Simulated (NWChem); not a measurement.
**UPBE/6-311+G(d,p) run of SO (sulfur oxide)**

What is the vertical ionisation energy of SO (sulfur oxide) at UPBE/6-311+G**? 

Program for the calculation: NWChem 7.3.0.

2 further runs of the same task are left out: 2 set aside as unsound or not needed.

**Experimental background.**

Sulphur monoxide is a diatomic radical with a X ³Σ⁻ ground state. The ground-state values below come from millimetre-wave to terahertz rotational spectroscopy of the gas at room temperature, the radical being made in a DC discharge [1]. Their uncertainties are one standard deviation.

The rotational constant B of the ground vibrational level is 21523.55568 ± 0.00026 MHz for ³²S¹⁶O, 21102.73094 ± 0.00043 MHz for ³⁴S¹⁶O, 20677.80826 ± 0.00076 MHz for ³²S¹⁷O and 19929.27860 ± 0.00042 MHz for ³²S¹⁸O [1]. Zero-point vibration places B for the main species roughly 0.4% below the equilibrium constant, a difference far larger than the experimental error.

The electron spin-spin constant λ, equal to half the zero-field splitting parameter D, is 158254.386 ± 0.008 MHz (about 5.3 cm⁻¹) in ³²S¹⁶O and 158236.11 ± 0.04 MHz in ³²S¹⁸O [1]. For ¹⁷O in ³²S¹⁷O, the hyperfine structure gives a Fermi contact constant b_F of −39.784 ± 0.017 MHz, a dipolar constant c of 95.359 ± 0.030 MHz and a quadrupole coupling eQq of −3.737 ± 0.078 MHz [1].

Excited states of ³²S¹⁶O were measured by Fourier-transform ultraviolet absorption in a microwave discharge seeded with SO₂ [2]. The term energies of single vibrational levels, counted from the minimum of the ground-state potential, are 39491.262 ± 0.027 cm⁻¹ for A ³Π (v=2), 44954.26 ± 0.16 cm⁻¹ for B ³Σ⁻ (v=5) and 45420.583 ± 0.079 cm⁻¹ for C ³Π (v=1) [2]. They are therefore neither equilibrium term energies nor transition energies from the lowest level. The rotational constants of the same levels are 0.56824 ± 0.00010, 0.4738 ± 0.0005 and 0.56302 ± 0.00024 cm⁻¹ respectively [2].

The spin-orbit constant is 155.416 ± 0.016 cm⁻¹ in A (v=2) and −181.858 ± 0.092 cm⁻¹ in C (v=1), while λ is 3.051 ± 0.012 cm⁻¹ in B (v=8) [2]. The constants given for the B and C levels are deperturbed: the effect of interactions between levels has been removed through a model [2].

Morse potentials give equilibrium bond lengths of 1.77526 ± 0.00005 Å for the B state, valid up to v=14, and 1.65708 ± 0.00006 Å for the C state, valid up to v=4 [2]. Both lengths depend on the assumed form of the curve.

A further absorption band has been tentatively assigned to a ¹Π upper state. Under that assumption the state has an equilibrium term energy of 55397 ± 5 cm⁻¹, a harmonic wavenumber of 1321 ± 5 cm⁻¹ and an equilibrium rotational constant of 0.766 ± 0.010 cm⁻¹ [2]. These three constants stand or fall with the assignment.

Sources

[1] "Rare isotopic species of sulphur monoxide: the rotational spectrum in the THz region" (2015, arXiv:1509.06566)
[2] "Ultraviolet photoabsorption in the $B\,{}^3{\Sigma}^- - X\,{}^3{\Sigma}^-$ and $C\,{}^3{\Pi} - X\,{}^3{\Sigma}^-$ band systems of SO sulphur isotopologues" (2023, arXiv:2301.05230)

The runs below aren't set against these values.

## 1. The system as given

SO has 2 atoms, charge 0, and is taken as a triplet. SMILES: `O=S`. Geometry: the measured bond length.

Bond lengths: O1–S2 1.481 Å.

## 2. The energy at UPBE/6-311+G(d,p)

Contents of mymol.nw:

```
echo
start mymol
memory total 2200 mb
charge 0

geometry noautosym nocenter noautoz
 O     0.000000    0.000000    0.000000
 S     0.000000    0.000000    1.481087
end

basis spherical bse
 O library 6-311+G**
 S library 6-311+G**
end

dft
 xc xpbe96 cpbe96
 mult 3
 grid lebedev 150 18
 convergence energy 1e-08
 iterations 100
 mulliken
 print low
end

task dft energy
```

Run with:

```console
$ nwchem mymol.nw > mymol.out
```

The program printed:

```text
[...]
 d= 0,ls=0.0,diis     1   -473.0754522338 -5.19D+02  1.23D-02  3.11D-01     0.5
[...]
 d= 0,ls=0.0,diis    10   -473.1479937186 -5.31D-09  1.06D-06  5.91D-09     4.4
[...]
         Total DFT energy =     -473.147993718594
      One electron energy =     -743.605631752839
           Coulomb energy =      258.715394321012
    Exchange-Corr. energy =      -33.990848179386
 Nuclear repulsion energy =       45.733091892618
[...]
      Total Density - Mulliken Population Analysis
     ---------------------------------------------
    Atom       Charge   Shell Charges
 -----------   ------   -------------------------------------------------------
    1 O    8     8.19   1.09  0.91  0.94  1.06  1.97  0.88  1.40 -0.06  0.00  0.01
    2 S   16    15.81   0.78  1.19  0.93  1.06  1.16  0.89  1.86  4.01  1.03  2.22  0.52  0.04 -0.02  0.13
[...]
      <S2> =      2.0032 (Exact =     2.0000)
[...]
```

It took 5.1 s on 1 thread of AMD EPYC 9R45 (Zen 5), shared host; peak memory 0.12 GiB.

## 3. The doublet cation

Contents of input.nw:

```
start input
title "sulfur oxide"
memory stack 880 mb heap 220 mb global 1100 mb
charge 1

geometry noautosym nocenter noautoz
  O     0.000000    0.000000    0.000000
  S     0.000000    0.000000    1.481087
end

basis "ao basis" spherical bse
  * library 6-311+G**
end

dft
  xc xpbe96 cpbe96
  mult 2
  grid lebedev 150 18
  convergence energy 1e-08
  iterations 100
  mulliken
  noprint "final vectors analysis"
end

task dft energy
```

Run with:

```console
$ nwchem input.nw > input.out
```

The program printed:

```text
[...]
          Wavefunction type:  spin polarized.
          No. of atoms     :     2
          No. of electrons :    23
[...]
          Charge           :     1
          Spin multiplicity:     2
[...]
          AO basis - number of functions:    52
[...]
              XC Information
              --------------
          PerdewBurkeErnzerhof Exchange Functional  1.000
            Perdew 1991 LDA Correlation Functional  1.000 local
           PerdewBurkeErnz. Correlation Functional  1.000 non-local
[...]
 d= 0,ls=0.0,diis     1   -472.6295627657 -5.18D+02  2.42D-02  9.55D-01     0.5
[...]
 d= 0,ls=0.5,diis    24   -472.7643458674 -9.90D-09  1.21D-07  1.19D-08    10.6
[...]
         Total DFT energy =     -472.764345872424
      One electron energy =     -734.873681054321
           Coulomb energy =      249.987452984025
    Exchange-Corr. energy =      -33.611209694746
 Nuclear repulsion energy =       45.733091892618
[...]
      Total Density - Mulliken Population Analysis
     ---------------------------------------------
    Atom       Charge   Shell Charges
 -----------   ------   -------------------------------------------------------
    1 O    8     7.86   1.09  0.91  0.91  1.11  1.91  0.86  1.22 -0.10 -0.06  0.02
    2 S   16    15.14   0.78  1.19  0.94  1.05  1.27  0.82  1.85  4.02  0.98  1.92  0.18  0.03 -0.00  0.13
[...]
      <S2> =      0.7515 (Exact =     0.7500)
[...]
```

Wall time 12 s (1 thread of AMD EPYC 9R45 (Zen 5), shared host); peak memory 0.12 GiB.

## 4. Outcome

At UPBE/6-311+G**:

```
                                          quantity          value
                          triplet SO: total energy  -473.14799 Eh
                                  triplet SO: ⟨S²⟩          2.003
                      doublet cation: total energy  -472.76435 Eh
                              doublet cation: ⟨S²⟩          0.751
vertical ionisation energy (to the doublet cation)      10.440 eV
```

In words: Removing an electron at fixed nuclei costs 10.44 eV (1007 kJ/mol).
